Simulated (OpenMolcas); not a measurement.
# OLYP/ANO-R2 (DKH8) run of HBS (hydrogen boron sulfide), part 1 of 2

What is the vertical ionisation energy of HBS (hydrogen boron sulfide) at OLYP/ANO-R2 (DKH8)? 

Program for the calculation: OpenMolcas 26.06.

**Experimental background.**

NIST CCCBDB quotes, for the gas: dipole moment 1.3 D.

The results are compared with them further down.

### Step 1. The molecule

HBS has 3 atoms, charge 0, and is taken as a singlet. SMILES: `B=S`. The shape is that of a PBE0-D4/def2-TZVP optimisation.

Bond lengths: B1–S2 1.598 Å, B1–H3 1.175 Å. Angles: S2–B1–H3 180.0°.

### Step 2. Energy and gradient at OLYP/ANO-R2 (DKH8)

File mol.xyz:

```xyz
3

B     -0.038660    -0.014560     0.134750
S      0.399170     0.147640    -1.393290
H     -0.360510    -0.133080     1.258530
```

File job.input:

```
&GATEWAY
  Coord=mol.xyz
  Basis=ANO-R2
  Group=NoSym

&SEWARD
  Relativistic=R08O02
  Expert

&SCF
  KSDFT=OLYP
  PrOrbitals=1 1

&ALASKA
```

Started as:

```console
$ export MOLCAS_MEM=1860
$ pymolcas job.input > job.log
```

Log:

```text
--- Start Module: gateway ---

                                              &GATEWAY

                       available to each process: 1.9 GB of memory, 1 thread

++    Symmetry information:
      ---------------------

                    Character Table for C1

                             E
                    a        1  x, y, xy, Rz, z, xz, Ry, yz, Rx, I
--

++    Basis set information:
      ----------------------

      Basis set label: B.ANO-R...4S4P2D1F.

      Electronic valence basis set:
      ------------------
      Associated Effective Charge   5.000000 au
      Associated Actual Charge      5.000000 au
      Nuclear Model: Finite nucleus - Gaussian distribution
        Gaussian exponent, Xi/bohr**(-2):  7.11787E+08

      Shell  nPrim  nBasis  Cartesian Spherical Contaminant
         s      12       4        X
         p       7       4        X
         d       3       2                 X
         f       2       1                 X

      Basis set label: S.ANO-R...5S4P3D1F.

      Electronic valence basis set:
      ------------------
      Associated Effective Charge  16.000000 au
      Associated Actual Charge     16.000000 au
      Nuclear Model: Finite nucleus - Gaussian distribution
        Gaussian exponent, Xi/bohr**(-2):  4.04080E+08

      Shell  nPrim  nBasis  Cartesian Spherical Contaminant
         s      17       5        X
         p      11       4        X
         d       7       3                 X
         f       5       1                 X

      Basis set label: H.ANO-R...3S2P1D.

      Electronic valence basis set:
      ------------------
      Associated Effective Charge   1.000000 au
      Associated Actual Charge      1.000000 au
      Nuclear Model: Finite nucleus - Gaussian distribution
        Gaussian exponent, Xi/bohr**(-2):  2.12482E+09

      Shell  nPrim  nBasis  Cartesian Spherical Contaminant
         s       7       3        X
         p       4       2        X
         d       2       1                 X
--

++    Molecular structure info:
      -------------------------

                    ************************************************
                    **** Cartesian Coordinates / bohr, angstrom ****
                    ************************************************

     Center  Label                x              y              z                     x              y              z
        1      B1              -0.073057      -0.027514       0.254641             -0.038660      -0.014560       0.134750
        2      S2               0.754322       0.278999      -2.632937              0.399170       0.147640      -1.393290
        3      H3              -0.681265      -0.251485       2.378277             -0.360510      -0.133080       1.258530

                    ***************************************
                    *    InterNuclear Distances / bohr    *
                    ***************************************

               1 B1            2 S2            3 H3
    1 B1       0.000000
    2 S2       3.019372        0.000000
    3 H3       2.220340        5.239712        0.000000

                    *******************************************
                    *    InterNuclear Distances / angstrom    *
                    *******************************************

               1 B1            2 S2            3 H3
    1 B1       0.000000
    2 S2       1.597783        0.000000
    3 H3       1.174954        2.772736        0.000000
--

            Nuclear Potential Energy             31.80108482 au

--- Stop Module: gateway /rc=_RC_ALL_IS_WELL_ ---

--- Start Module: seward ---

                                              &SEWARD

                       available to each process: 1.9 GB of memory, 1 thread

 ###############################################################################
 ###    WARNING:  EXPERT option is ON!                                       ###
 ###############################################################################
               SEWARD will generate:
                  Multipole Moment integrals up to order  2
                  Kinetic Energy integrals
                  Nuclear Attraction integrals (finite nuclei - Gaussian type)
                  One-Electron Hamiltonian integrals
                  Velocity integrals
                  Relativistic Douglas-Kroll-Hess integrals:
                    - Parametrization         : OPT
                    - DKH order of Hamiltonian: 8
                    - DKH order of Properties : 2
                         - multipole moment operators
                         - electric potential operators
                         - contact operators
                  Orbital angular momentum around (  0.5144   0.1901  -1.7954 )
                  Velocity quadrupole around (  0.5144   0.1901  -1.7954 )
                  Atomic mean-field integrals
                  Two-Electron Repulsion integrals

                   Integrals are discarded if absolute value <: 1.00E-14
                   Integral cutoff threshold is set to       <: 1.00E-16

            Nuclear Potential Energy             31.80108482 au

      Basis set specifications :
      Symmetry species         a
      Basis functions           86

--- Stop Module: seward /rc=_RC_ALL_IS_WELL_ ---
--- Module seward spent 4 seconds ---

--- Start Module: scf ---

                                                &SCF

                       available to each process: 1.9 GB of memory, 1 thread

 ###############################################################################
 ###     Minimized-density-differences option turned off!                    ###
 ###############################################################################
++    Input section:
      --------------

      Header of the integral files:

      Cartesian coordinates in angstrom:
      -----------------------------------------------------
      No.  Label        X            Y            Z
      -----------------------------------------------------
       1   B1        -0.03866000  -0.01456000   0.13475000
       2   S2         0.39917000   0.14764000  -1.39329000
       3   H3        -0.36051000  -0.13308000   1.25853000
      -----------------------------------------------------
      Nuclear repulsion energy =   31.80108482
--

++    Orbital specifications:
      -----------------------

      Symmetry species               1
                                     a
      Frozen orbitals                0
      Occupied orbitals             11
      Secondary orbitals            75
      Deleted orbitals               0
      Total number of orbitals      86
      Number of basis functions     86
--

      Molecular charge                           0.000

      Numerical integration parameters
      --------------------------------
      Radial quadrature type:                         MHL
      Size of radial grid:                            75
      Lebedev angular grid:                           29
      Angular grid pruned with the crowding factor:  3.00E+00
                                 and fading factor:  6.00E+00
      Screening threshold for integral computation:   1.00E-11
      Radial quadrature accuracy:                     1.00E-25
      Maximum batch size:                             128
      AO values are stored on disk
      The same grid will be used for all iterations.

      DFT functional specifications
      -----------------------------
      Using Libxc version: 6.2.2
      Please cite the following reference:
      S. Lehtola, C. Steigemann, M. J.T. Oliveira, and M. A.L. Marques.,  SoftwareX 7, 1–5 (2018) doi:10.1016/j.softx.2017.11.002

      * Handy & Cohen OPTX 01
        - N. C. Handy and A. J. Cohen.,  Mol. Phys. 99, 403 (2001) doi:10.1080/00268970010018431
      * Lee, Yang & Parr
        - C. Lee, W. Yang, and R. G. Parr.,  Phys. Rev. B 37, 785 (1988) doi:10.1103/PhysRevB.37.785
        - B. Miehlich, A. Savin, H. Stoll, and H. Preuss.,  Chem. Phys. Lett. 157, 200 (1989) doi:10.1016/0009-2614(89)87234-3

++    Optimization specifications:
      ----------------------------

      SCF Algorithm: Conventional
      D(i)-D(i-1) density differences are used
      Number of density matrices in core                 5
      Maximum number of NDDO SCF iterations            400
      Maximum number of HF SCF iterations              400
      Threshold for SCF energy change             1.00E-09
      Threshold for density matrix                1.00E-04
      Threshold for Fock matrix                   1.50E-04
      Threshold for linear dependence             1.00E-09
      Threshold at which DIIS is turned on        1.50E-01
      Maximum depth in the DIIS procedure                5
      Maximum depth in the BFGS Hessian update          30
      Threshold at which QNR/C2DIIS is turned on  7.50E-02
      Threshold for Norm(delta) (QNR/C2DIIS)      1.00E-03
      All orbitals punched on: SCFORB
--

      Input vectors read from INPORB
      Orbital file label: *Guess orbitals

++ Convergence information
                                   OLYP       iterations: Energy and convergence statistics

Iter     Tot. OLYP       One-elec.       Two-elec.     Energy      Max Dij or  Max Fij      DNorm      TNorm      AccCon     Time
         Energy          Energy          Energy        Change      Delta Norm                                                in Sec.
   1  -424.624577574  -675.188881292   218.763218898   0.00E+00    3.93E-01*   9.74E-02*    6.35E+00   1.28E+02   None         0.
   2  -424.581266635  -680.730580606   224.348229152   4.33E-02*   3.20E-01*   5.83E-02*    1.91E+00   1.30E+02   EDIIS        0.
   3  -424.728874651  -680.541796617   224.011837147  -1.48E-01*   4.80E-01*   5.02E-02*    1.10E+00   1.29E+02   EDIIS        0.
   4  -424.616139526  -674.639447553   218.222223207   1.13E-01*   1.15E-01*   2.88E-02*    1.28E+00   1.28E+02   EDIIS        0.
   5  -424.770895069  -678.169881320   221.597901432  -1.55E-01*   8.12E-02*   1.55E-02*    3.61E-01   1.29E+02   c2DIIS       0.
   6  -424.773911279  -678.164859365   221.589863267  -3.02E-03*   6.97E-03*   1.08E-02*    3.04E-01   1.29E+02   c2DIIS       0.
   7  -424.780555410  -678.616792101   222.035151872  -6.64E-03*   1.58E-02*   2.05E-03*    3.08E-02   1.29E+02   QNRc2DIIS    0.
   8  -424.780329577  -678.696077940   222.114663544   2.26E-04*   1.15E-02*   6.16E-03*    5.34E-02   1.29E+02   QNRc2DIIS    0.
   9  -424.780587121  -678.602201796   222.020529855  -2.58E-04*   6.94E-04    3.96E-04*    3.82E-02   1.29E+02   QNRc2DIIS    0.
  10  -424.780588067  -678.619005646   222.037332760  -9.45E-07*   1.13E-04    4.16E-05     2.87E-03   1.29E+02   QNRc2DIIS    0.
  11  -424.780588088  -678.617092244   222.035419337  -2.16E-08*   1.74E-05    1.11E-05     3.97E-04   1.29E+02   QNRc2DIIS    0.
  12  -424.780588089  -678.617204866   222.035531958  -6.64E-10    2.54E-06    6.57E-07     7.91E-05   1.29E+02   QNRc2DIIS    0.

       Convergence after  12 Iterations
--

 *****************************************************************************************************************************
 *                                             SCF/KS-DFT Program, Final results                                             *
 *                                                       Final Results                                                       *
 *****************************************************************************************************************************

::    Total KS-DFT energy                            -424.7805880890
      One-electron energy                            -678.6172048665
      Two-electron energy                             222.0355319581
      Nuclear repulsion energy                         31.8010848194
      Kinetic energy (interpolated)                   430.6217519654
      Virial theorem                                    0.9864355113
      Total spin, S(S+1)                                0.0000000000
      Total spin, S                                     0.0000000000
      Max non-diagonal density matrix element           0.0000020859
      Max non-diagonal Fock matrix element              0.0000002930

      All orbitals with orbital energies smaller than  E(LUMO)+0.5 are printed

++    Molecular orbitals:
      -------------------

      Title: RKS-DFT orbitals

      Molecular orbitals for symmetry species 1: a

          Orbital            1         2         3         4         5         6         7         8         9        10
          Energy          -88.3001   -7.7467   -6.5813   -5.7116   -5.7116   -5.7114   -0.6653   -0.4315   -0.3387   -0.2656
          Occ. No.          2.0000    2.0000    2.0000    2.0000    2.0000    2.0000    2.0000    2.0000    2.0000    2.0000

          Orbital           11        12        13        14        15        16        17        18        19        20
          Energy           -0.2656   -0.0694   -0.0694    0.0085    0.0147    0.0747    0.0747    0.1121    0.1337    0.2304
          Occ. No.          2.0000    0.0000    0.0000    0.0000    0.0000    0.0000    0.0000    0.0000    0.0000    0.0000

          Orbital           21        22        23        24        25        26        27
          Energy            0.2304    0.2830    0.2830    0.3106    0.3833    0.3833    0.4059
          Occ. No.          0.0000    0.0000    0.0000    0.0000    0.0000    0.0000    0.0000

--

++    Molecular charges:
      ------------------

      Mulliken charges per centre and basis function type
      ---------------------------------------------------

                B1      S2      H3
      1s       2.0240  2.0011  0.7415
      2s       1.1889  1.9774  0.1310
      2px      0.5211  2.0010  0.0026
      2pz      0.6146  2.0034 -0.0058
      2py      0.5139  2.0008  0.0033
      3s       0.0232  1.7945 -0.0026
      3px      0.0010  1.4268 -0.0012
      3pz      0.0909  1.3611 -0.0164
      3py     -0.0060  1.4319 -0.0000
      4s       0.0025 -0.0020  0.0000
      3d2+     0.0026  0.0013  0.0000
      3d1+     0.0298  0.0167 -0.0002
      3d0      0.0379  0.0245 -0.0024
      3d1-     0.0277  0.0145  0.0005
      3d2-     0.0026  0.0013  0.0000
      4px     -0.0016  0.0048  0.0000
      4pz     -0.0107 -0.0035  0.0000
      4py     -0.0009  0.0055  0.0000
      5s       0.0000 -0.0006  0.0000
      4d2+     0.0000 -0.0000  0.0000
      4d1+     0.0027 -0.0004  0.0000
      4d0      0.0104 -0.0005  0.0000
      4d1-     0.0002 -0.0003  0.0000
      4d2-     0.0000 -0.0000  0.0000
      5px     -0.0001  0.0004  0.0000
      5pz     -0.0007 -0.0006  0.0000
      5py     -0.0000  0.0005  0.0000
      4f3+     0.0000  0.0000  0.0000
      4f2+     0.0011  0.0003  0.0000
      4f1+     0.0037  0.0013  0.0000
      4f0      0.0040  0.0015  0.0000
      4f1-     0.0045  0.0014  0.0000
      4f2-     0.0011  0.0003  0.0000
      4f3-     0.0000  0.0000  0.0000
      5d2+     0.0000 -0.0001  0.0000
      5d1+     0.0000 -0.0011  0.0000
      5d0      0.0000 -0.0014  0.0000
      5d1-     0.0000 -0.0010  0.0000
      5d2-     0.0000 -0.0001  0.0000
      Total    5.0887 16.0609  0.8504

      N-E     -0.0887 -0.0609  0.1496

      Total electronic charge=   22.000000

      Total            charge=   -0.000000
--

++    Static properties:
      ------------------

      LoProp Charges per center

                   B1       S2       H3
      Nuclear      5.0000  16.0000   1.0000
      Electronic  -5.2780 -15.9039  -0.8181

      Total       -0.2780   0.0961   0.1819
--

++    Natural Bond Order analysis
      ---------------------------
      Based on LoProp computed density
      -------------------------------------------------------------------------------------
      Atom A       Atom B       Bond Order
      -------------------------------------------------------------------------------------
      NBO located      0.918 non-bonded electrons on atom B1
      NBO located      0.918 non-bonded electrons on atom B1
      NBO located      1.007 non-bonded electrons on atom S2
      NBO located      0.995 non-bonded electrons on atom S2
      NBO located      1.000 non-bonded electrons on atom S2
      NBO located      0.999 non-bonded electrons on atom S2
      NBO located      0.999 non-bonded electrons on atom S2
      The remaining    5.272 electrons are to be considered as diffuse
--

++    Molecular properties:
      ---------------------

      Charge (e):
                      =   -0.0000
      Dipole Moment (debye):
      Origin of the operator (angstrom)=    0.2722    0.1006   -0.9501
                   X= -3.3262E-01               Y= -1.2314E-01               Z=  1.1609E+00           Total=  1.2139E+00
      Quadrupole Moment (debye*angstrom):
      Origin of the operator (angstrom)=    0.2722    0.1006   -0.9501
                  XX= -1.9312E+01              XY=  8.9730E-02              XZ= -8.4498E-01              YY= -1.9521E+01
                  YZ= -3.1315E-01              ZZ= -1.6605E+01
      In traceless form (debye*angstrom)
                  XX= -1.2490E+00              XY=  1.3460E-01              XZ= -1.2675E+00              YY= -1.5623E+00
                  YZ= -4.6973E-01              ZZ=  2.8112E+00
--

--- Stop Module: scf /rc=_RC_ALL_IS_WELL_ ---
--- Module scf spent 5 seconds ---

--- Start Module: alaska ---

                                              &ALASKA

                       available to each process: 1.9 GB of memory, 1 thread

                     Threshold for contributions to the gradient: 1.000E-07

                    ********************************************
                    * Symmetry Adapted Cartesian Displacements *
                    ********************************************

           Irreducible representation : a
           Basis function(s) of irrep: x, y, xy, Rz, z, xz, Ry, yz, Rx, I

 Basis Label        Type   Center Phase
   1   B1           x         1     1
   2   B1           y         1     1
   3   B1           z         1     1
   4   S2           x         2     1
   5   S2           y         2     1
   6   S2           z         2     1
   7   H3           x         3     1
   8   H3           y         3     1
   9   H3           z         3     1

                     No automatic utilization of translational and rotational invariance of the energy is employed.

 Rotational correction to the DFT gradient is turned off due to close-to-degeneracy problems!

 DFT contribution computed for a moving grid.

 Conventional ERI gradients!

 **************************************************
 *              Molecular gradients               *
 **************************************************

  Irreducible representation: a
 ------------------------------------------------------------------------------------------
                              X                       Y                       Z
 ------------------------------------------------------------------------------------------
  B1                2.08646492783737E-03    7.39440963752447E-04   -7.30595391173594E-03
  S2               -2.74401695247839E-03   -1.00179659875121E-03    9.58732845418453E-03
  H3                6.57552024620423E-04    2.62355634995076E-04   -2.28137454245769E-03
 ------------------------------------------------------------------------------------------

--- Stop Module: alaska /rc=_RC_ALL_IS_WELL_ ---
--- Module alaska spent 10 seconds ---

.##################.
.# Happy landing! #.
.##################.

    Timing: Wall=20.70 User=19.32 System=1.35
```

Run time: 21 s. Hardware: 1 thread of Arm Neoverse V1, shared host; peak memory 0.5 GiB.

(Continued in part 2 of 2.)
